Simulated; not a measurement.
**BH3− (doublet): one geometry, many settings at a displaced geometry (v1)**

What do other methods and options give for BH3− (doublet) at this geometry, and how long do they take?

Method: the settings change from run to run; program: unnamed code, Gaussian basis.

20 further runs of the same task are left out: 4 for a known fault of the program, 8 that didn't finish, 8 set aside as unsound or not needed.

## Step 1: The geometry

The geometry is a PBE0/def2-TZVPD stationary point (not a proven minimum) with its atoms shifted at random (size 0.040 Å).

4 atoms, charge -1, spin multiplicity 2.

Atoms are counted from 1 here; the program's logs count them from 0.

Bond lengths: B1–H2 1.215 Å, B1–H3 1.232 Å, B1–H4 1.261 Å. Angles: H2–B1–H3 117.8°, H2–B1–H4 121.0°, H3–B1–H4 121.0°.

## Step 2: CCSDT/6-31G*

Input file in.yaml:

```yaml
crystal:
  periodic: [false, false, false]
  atoms:
    - {symbol: B, position_ang: [0.000681, -0.000538, 0.006476]}
    - {symbol: H, position_ang: [1.215622, -0.002083, -0.001444]}
    - {symbol: H, position_ang: [-0.572711, 1.088225, -0.050858]}
    - {symbol: H, position_ang: [-0.650216, -1.080376, -0.017155]}
basis:
  gaussian: {orbitals: "6-31G*"}
total_charge: -1
magnetization: {spin_polarized: true, initial_magnetization: 1}
hamiltonian: {xc: {name: B3LYP}}
correlation: {method: ccsdt, electrons: all}
```

On the command line:

```bash
$ dft run in.yaml --threads 1 --pin off --events-out ev --progress --plain --max-ram 2393MiB
```

Standard output, cut to the lines that bear on the results:

```text
Functional definition: B3LYP
  name "B3LYP"
  cite "Stephens, Devlin, Chabalowski & Frisch, J. Phys. Chem. 98, 11623 (1994) doi:10.1021/j100096a001"
  cite "Becke, Phys. Rev. A 38, 3098 (1988) doi:10.1103/PhysRevA.38.3098"
  cite "Lee, Yang & Parr, Phys. Rev. B 37, 785 (1988) doi:10.1103/PhysRevB.37.785"
  cite "Vosko, Wilk & Nusair, Can. J. Phys. 58, 1200 (1980) doi:10.1139/p80-159"
[...]
396 factors; integrals over basis functions are off by at most 1.8e-7 eV
[...]
mean field -723.15208090 eV, -26.5753488028 hartree, gradient 3.2e-6 eV, S^2 0.754113; 0 other end points of the search recorded, 0 dependent functions left out
reference -716.33811921 eV, -26.3249403296 hartree; 5, 4 occupied and 16, 17 virtual orbitals, 396 factors
second order -2.47665371 eV of doubles, -0.08636462 eV of singles
cycle   1  -2.90825805 eV  change   -3.5e-1 eV  update   5.0e-2
[...]
cycle  11  -3.13102285 eV  change    8.9e-7 eV  update   8.7e-7
Total energy: -719.46914206 eV, -26.4400032969 hartree
```

Run time: 1.6 s. Hardware: 1 thread of Intel Xeon Platinum 8375C at 2.90GHz, shared host.

From the report: ⟨S²⟩ of the determinant 0.754 (pure doublet: 0.75); correlation -3.1310 eV; T1 0.006; largest double amplitude 0.06. The orbitals are Kohn-Sham ones, so correlation energy and T1 don't compare with those on Hartree-Fock orbitals.

## Step 3: CCSDT(Q)/B on ROHF/def2-mTZVP

in.yaml: that of step 2 with these lines changed.

```diff
@@ -8,6 +8,6 @@
 basis:
-  gaussian: {orbitals: "6-31G*"}
+  gaussian: {orbitals: def2-mTZVP}
 total_charge: -1
-magnetization: {spin_polarized: true, initial_magnetization: 1}
-hamiltonian: {xc: {name: B3LYP}}
-correlation: {method: ccsdt, electrons: all}
+magnetization: {spin_polarized: false, initial_magnetization: 1}
+correlation: {method: ccsdt_q_b, electrons: outside_noble_gas}
+scf: {omitted_lower_state_checks: [cluster_reference]}
```

Launched as before.

Standard output, cut to the lines that bear on the results:

```text
Functional definition: HF
  name "HF"
  cite "Fock, Z. Phys. 61, 126 (1930) doi:10.1007/BF01340294"
  parent pbe
[...]
492 factors; integrals over basis functions are off by at most 1.8e-7 eV
[...]
mean field -717.17529547 eV, -26.3557059895 hartree, gradient 6.4e-6 eV, S^2 0.750000; 0 other end points of the search recorded, 0 dependent functions left out
1 core orbitals not correlated: weight in the atoms' cores, before any rotation towards them, 1.000 or more for the frozen orbitals, at most 0.000 for the correlated occupied ones
reference -717.17529547 eV, -26.3557059895 hartree; 4, 3 occupied and 23, 24 virtual orbitals, 492 factors
second order -2.41607164 eV of doubles, -0.03457949 eV of singles
cycle   1  -2.82269740 eV  change   -3.7e-1 eV  update   5.7e-2
[...]
cycle  13  -3.08840071 eV  change    3.3e-7 eV  update   3.2e-7
perturbative correction 0.00031251 eV, 0.0000114844 hartree
Total energy: -720.26338367 eV, -26.4691911377 hartree
Checks for a lower state left out: cluster_reference
```

It took 4.6 s on 1 thread of Intel Xeon Platinum 8375C at 2.90GHz, shared host.

From the report: correlation -3.0881 eV; T1 0.018; largest double amplitude 0.04.

## Step 4: CCSD/aug-cc-pVDZ

in.yaml: that of step 3 with these lines changed.

```diff
@@ -8,6 +8,6 @@
 basis:
-  gaussian: {orbitals: def2-mTZVP}
+  gaussian: {orbitals: aug-cc-pVDZ}
 total_charge: -1
 magnetization: {spin_polarized: false, initial_magnetization: 1}
-correlation: {method: ccsdt_q_b, electrons: outside_noble_gas}
-scf: {omitted_lower_state_checks: [cluster_reference]}
+hamiltonian: {xc: {name: PBE0}}
+correlation: {method: ccsd, electrons: outside_noble_gas}
```

Same command.

Standard output, cut to the lines that bear on the results:

```text
Functional definition: PBE0
  name "PBE0"
  cite "Adamo & Barone, J. Chem. Phys. 110, 6158 (1999) doi:10.1063/1.478522"
  cite "Perdew, Burke & Ernzerhof, Phys. Rev. Lett. 77, 3865 (1996) doi:10.1103/PhysRevLett.77.3865"
  parent pbe
[...]
479 factors; integrals over basis functions are off by at most 1.0e-3 eV
[...]
mean field -722.73157153 eV, -26.5598953687 hartree, gradient 5.4e-6 eV, S^2 0.750000; 6 other end points of the search recorded, 0 dependent functions left out
[...]
1 core orbitals not correlated: weight in the atoms' cores, before any rotation towards them, 1.000 or more for the frozen orbitals, at most 0.000 for the correlated occupied ones
reference -717.21990716 eV, -26.3573454389 hartree; 4, 3 occupied and 45, 46 virtual orbitals, 479 factors
second order -3.27702827 eV of doubles, -0.11349204 eV of singles
cycle   1  -3.83089168 eV  change   -4.5e-1 eV  update   4.9e-2
[...]
cycle  11  -3.98050138 eV  change   -1.0e-6 eV  update   5.7e-6
Total energy: -721.20040853 eV, -26.5036261663 hartree
```

Run time: 4.2 s. Hardware: 1 thread of Intel Xeon Platinum 8375C at 2.90GHz, shared host.

From the report: correlation -3.9805 eV; T1 0.015; largest double amplitude 0.03. The orbitals are Kohn-Sham ones, so correlation energy and T1 don't compare with those on Hartree-Fock orbitals.

## Step 5: NEVPT4(SD)(5,6)/6-31G*

in.yaml: that of step 4 with these lines changed.

```diff
@@ -8,6 +8,6 @@
 basis:
-  gaussian: {orbitals: aug-cc-pVDZ}
+  gaussian: {orbitals: "6-31G*"}
 total_charge: -1
 magnetization: {spin_polarized: false, initial_magnetization: 1}
-hamiltonian: {xc: {name: PBE0}}
-correlation: {method: ccsd, electrons: outside_noble_gas}
+correlation: {method: fic_nevpt4_sd, electrons: valence, active_space: {window: {electrons: 5, orbitals: 6}}}
+scf: {lower_state_search: off}
```

Same command.

Standard output, cut to the lines that bear on the results:

```text
Functional definition: HF
  name "HF"
  cite "Fock, Z. Phys. 61, 126 (1930) doi:10.1007/BF01340294"
  parent pbe
[...]
235 factors; integrals over basis functions are off by at most 7.4e-4 eV
[...]
mean field -716.33965282 eV, -26.3249966886 hartree, gradient 2.0e-6 eV, S^2 0.750000; 0 other end points of the search recorded, 0 dependent functions left out
reference -716.33965282 eV, -26.3249966886 hartree; 5, 4 occupied and 16, 17 virtual orbitals, 235 factors
state -717.33729465 eV, -26.3616593497 hartree
state -717.33729465 eV, -26.3616593497 hartree; corrected -719.27364010 eV, -26.4328187325 hartree
Total energy: -719.27364010 eV, -26.4328187325 hartree
Checks for a lower state left out: stability, starts, cluster_reference, orbital_swaps, neighbouring_geometries, increment
```

It took 0.58 s on 1 thread of Intel Xeon Platinum 8375C at 2.90GHz, shared host.

From the report: 300 determinants; active occupations 1.98, 1.97, 1.00, 0.02, 0.02, 0.01.

## Step 6: CCSDT(Q) on ROHF/cc-pVDZ

Input file in.yaml:

```yaml
crystal:
  periodic: [false, false, false]
  atoms:
    - {symbol: B, position_ang: [0.000681, -0.000538, 0.006476]}
    - {symbol: H, position_ang: [1.215622, -0.002083, -0.001444]}
    - {symbol: H, position_ang: [-0.572711, 1.088225, -0.050858]}
    - {symbol: H, position_ang: [-0.650216, -1.080376, -0.017155]}
basis:
  gaussian: {orbitals: cc-pVDZ}
total_charge: -1
magnetization: {spin_polarized: false, initial_magnetization: 1}
correlation: {method: ccsdt_q, electrons: outside_noble_gas, diis_vectors: 4}
accuracy: high
scf: {lower_state_search: full}
output: {forces: true}
```

The command is unchanged.

Standard output, cut to the lines that bear on the results:

```text
Functional definition: HF
  name "HF"
  cite "Fock, Z. Phys. 61, 126 (1930) doi:10.1007/BF01340294"
  parent pbe
[...]
608 factors; integrals over basis functions are off by at most 7.1e-9 eV
[...]
mean field -716.82271342 eV, -26.3427488383 hartree, gradient 2.7e-8 eV, S^2 0.750000; 3 other end points of the search recorded, 0 dependent functions left out
1 core orbitals not correlated: weight in the atoms' cores, before any rotation towards them, 1.000 or more for the frozen orbitals, at most 0.000 for the correlated occupied ones
reference -716.82271342 eV, -26.3427488383 hartree; 4, 3 occupied and 24, 25 virtual orbitals, 608 factors
second order -3.00733745 eV of doubles, -0.04643145 eV of singles
cycle   1  -3.56620031 eV  change   -5.1e-1 eV  update   5.1e-2
[...]
cycle  21  -3.80892019 eV  change   1.2e-10 eV  update  5.1e-10
perturbative correction -0.00211233 eV, -0.0000776267 hartree
[...]
Total energy: -720.63374594 eV, -26.4828017003 hartree
Atom 0 at     0.000681    -0.000538     0.006476 Å, force    -0.543280    -0.336787     0.023111 eV/Å
Atom 1 at     1.215622    -0.002083    -0.001444 Å, force     0.447126    -0.122141    -0.007819 eV/Å
Atom 2 at    -0.572711     1.088225    -0.050858 Å, force    -0.157387     0.016494    -0.012431 eV/Å
Atom 3 at    -0.650216    -1.080376    -0.017155 Å, force     0.253541     0.442434    -0.002861 eV/Å
Dipole moment:     0.011606     0.007362    -0.013768 e Å
```

It took 46 s on 1 thread of Intel Xeon Platinum 8375C at 2.90GHz, shared host; peak memory 0.59 GiB.

From the report: correlation -3.8110 eV; T1 0.015; largest double amplitude 0.04.

## Step 7: All runs side by side

Where basis and cores are those of an earlier UCCSDT(Q)/aug-cc-pVDZ run (-721.3415 eV), and the state is the same kind, the miss against it is given.

```tsv
level	correlated	functions	energy (eV)	from UCCSDT(Q) (meV)	time
CCSDT/6-31G* (on B3LYP orbitals)	all	21	-719.4691		1.6 s
CCSDT(Q)/B on ROHF/def2-mTZVP	outside noble gas	28	-720.2634		4.6 s
CCSD/aug-cc-pVDZ (on PBE0 orbitals)	outside noble gas	50	-721.2004	141.0	4.2 s
NEVPT4(SD)(5,6)/6-31G*	valence	21	-719.2736		0.58 s
CCSDT(Q) on ROHF/cc-pVDZ	outside noble gas	29	-720.6337		46 s
```

## Step 8: Results

| quantity | value |
| --- | --- |
| runs | 5 |
| quickest | NEVPT4(SD)(5,6)/6-31G*, 0.58 s |
| slowest | CCSDT(Q) on ROHF/cc-pVDZ, 46 s |

In words: Total energies in different bases, with other cores or another treatment of relativity can't be set against each other. CCSDT(Q) on ROHF/cc-pVDZ took 79 times as long as NEVPT4(SD)(5,6)/6-31G*; the jobs differ in more than the method. Cores frozen from Kohn-Sham orbitals shift the total energy.
